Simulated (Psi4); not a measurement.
# wB97X-V/def2-TZVPP run of CHFO (formyl fluoride)

Aim: the vertical ionisation energy of CHFO (formyl fluoride) at wB97X-V/def2-TZVPP, from 2 runs. 

The calculation is run with Psi4 1.11.

1 further run of the same task is left out (set aside as unsound or not needed).

**Measured values to compare with.**

NIST CCCBDB quotes, for the gas: dipole moment 2.02 D.

How close the calculation comes is told below.

### Step 1. The molecule

CHFO: 4 atoms, total charge 0, spin state singlet. SMILES: `O=CF`. The coordinates come from a PBE0-D4/def2-TZVP relaxation.

Bond lengths: O1–C2 1.174 Å, C2–F3 1.336 Å, C2–H4 1.097 Å. Angles: O1–C2–F3 122.9°, O1–C2–H4 127.8°, F3–C2–H4 109.3°.

### Step 2. The energy at wB97X-V/def2-TZVPP

Input file calc.in:

```
memory 2200 MB

molecule system {
  O     -0.889340     0.201180     0.827740
  C     -0.046400     0.067520     0.021620
  F      0.585200    -1.091810    -0.181820
  H      0.350540     0.823120    -0.667550
  symmetry c1
}

set basis def2-TZVPP
set reference rks
set puream true
set e_convergence 1e-09
set d_convergence 1e-08
set scf_type pk
set dft_radial_points 99
set dft_spherical_points 590

e, wfn = energy('wb97x-v', return_wfn=True)
```

Launch:

```bash
$ psi4 -i calc.in -o calc.out -n 1
```

calc.out:

```text
[...]
  Running in c1 symmetry.
[...]
  Nuclear repulsion =   67.665503781209736
[...]
  Multiplicity = 1
[...]
  Nalpha       = 12
  Nbeta        = 12
[...]
    Number of basis functions: 107
[...]
   @RKS iter   1:  -213.68641086218190   -4.74255e-01   5.23869e-03 ADIIS/DIIS
[...]
   @RKS iter  11:  -213.79269491234498   -7.36122e-12   4.81688e-09 DIIS
[...]
    Orbital Energies [Eh]
    ---------------------
    Doubly Occupied:
       1A    -24.802046     2A    -19.250217     3A    -10.449254
       4A     -1.398112     5A     -1.227126     6A     -0.792913
       7A     -0.694783     8A     -0.632524     9A     -0.623503
      10A     -0.537077    11A     -0.507239    12A     -0.441933
[...]
  @RKS Final Energy:  -213.79269491234498
   => Energetics <=
    Nuclear Repulsion Energy =             67.6655037812097362
    One-Electron Energy =                -428.3209726463883271
    Two-Electron Energy =                 164.4543436236365324
    DFT Exchange-Correlation Energy =     -17.6912793362224789
    Empirical Dispersion Energy =           0.0000000000000000
    VV10 Nonlocal Energy =                  0.0997096654195375
    Total Energy =                       -213.7926949123449845
[...]
 Multipole Moments:
 ------------------------------------------------------------------------------------
     Multipole            Electronic (a.u.)      Nuclear  (a.u.)        Total (a.u.)
 ------------------------------------------------------------------------------------
 L = 1.  Multiply by 2.5417464519 to convert [e a0] to [Debye]
 Dipole X            :          0.6607449           -0.2277781            0.4329668
 Dipole Y            :         -1.3964051            1.8022228            0.4058177
 Dipole Z            :         -0.1433966           -0.4500990           -0.5934956
 Magnitude           :                                                    0.8392766
[...]
```

Run time: 28 s. Hardware: 1 thread of Intel Xeon 6975P-C (Granite Rapids), shared host; peak memory 0.91 GiB.

### Step 3. The doublet cation at the same level

Input file chfo.inp:

```
memory 2.2 GB

molecule {
  1 2
  O     -0.889340     0.201180     0.827740
  C     -0.046400     0.067520     0.021620
  F      0.585200    -1.091810    -0.181820
  H      0.350540     0.823120    -0.667550
  symmetry c1
}

set globals {
  basis def2-TZVPP
  reference uks
  puream true
  e_convergence 1e-09
  d_convergence 1e-08
  scf_type pk
  dft_radial_points 99
  dft_spherical_points 590
  maxiter 100
}

energy('wb97x-v')
print_variables()
```

Launch:

```bash
$ psi4 -i chfo.inp -o chfo.out -n 1
```

chfo.out:

```text
[...]
  Running in c1 symmetry.
[...]
  Nuclear repulsion =   67.665503781209736
[...]
  Multiplicity = 2
[...]
  Nalpha       = 12
  Nbeta        = 11
[...]
    Number of basis functions: 107
[...]
   @UKS iter   1:  -213.25200400558694   -3.98486e-02   3.51136e-03 ADIIS/DIIS
[...]
   @UKS iter  16:  -213.33204808906666   -1.44951e-12   3.60347e-09 DIIS
[...]
   @S^2 Observed:                7.566010963E-01
[...]
    Orbital Energies [Eh]
    ---------------------
    Alpha Occupied:
       1A    -25.137359     2A    -19.719137     3A    -10.808731
       4A     -1.731344     5A     -1.652467     6A     -1.128923
       7A     -1.055081     8A     -1.013693     9A     -0.976262
      10A     -0.883312    11A     -0.869683    12A     -0.852372
    Alpha Virtual:
      13A     -0.278717    14A     -0.101398    15A     -0.075589
      16A     -0.047226    17A      0.032081    18A      0.065192
      19A      0.106747    20A      0.209055    21A      0.226600
      22A      0.271024    23A      0.299496    24A      0.314769
      25A      0.370217    26A      0.407407    27A      0.465411
[...]
  @UKS Final Energy:  -213.33204808906666
   => Energetics <=
    Nuclear Repulsion Energy =             67.6655037812097362
    One-Electron Energy =                -419.6662243876745606
    Two-Electron Energy =                 156.0506461477594655
    DFT Exchange-Correlation Energy =     -17.4786919170582173
    Empirical Dispersion Energy =           0.0000000000000000
    VV10 Nonlocal Energy =                  0.0967182866969346
    Total Energy =                       -213.3320480890666602
[...]
 Multipole Moments:
 ------------------------------------------------------------------------------------
     Multipole            Electronic (a.u.)      Nuclear  (a.u.)        Total (a.u.)
 ------------------------------------------------------------------------------------
 L = 1.  Multiply by 2.5417464519 to convert [e a0] to [Debye]
 Dipole X            :          0.2087745           -0.2277781           -0.0190036
 Dipole Y            :         -0.7406595            1.8022228            1.0615634
 Dipole Z            :          0.0679381           -0.4500990           -0.3821608
 Magnitude           :                                                    1.1284170
[...]
```

Run time: 44 s. Hardware: 1 thread of Intel Xeon 6975P-C (Granite Rapids), shared host; peak memory 0.9 GiB.

### Step 4. Summary of results

At wB97X-V/def2-TZVPP:

```
                                          quantity          value
                        singlet CHFO: total energy  -213.79269 Eh
                       singlet CHFO: dipole moment         2.13 D
                         singlet CHFO: HOMO energy      -12.03 eV
                         singlet CHFO: LUMO energy        1.62 eV
                       singlet CHFO: HOMO–LUMO gap       13.65 eV
                      doublet cation: total energy  -213.33205 Eh
doublet cation: HOMO energy (highest over α and β)      -23.17 eV
 doublet cation: LUMO energy (lowest over α and β)      -13.06 eV
                              doublet cation: ⟨S²⟩          0.757
vertical ionisation energy (to the doublet cation)      12.535 eV
```

In words: Removing an electron at fixed nuclei costs 12.53 eV (1209 kJ/mol). The negative HOMO energy of the first species, 12.03 eV, lies 0.51 eV below that difference. At wB97X-V/def2-TZVPP: The measured dipole moment is 2.02 D (NIST CCCBDB); the computed value is 0.11 D (6 %) too high.
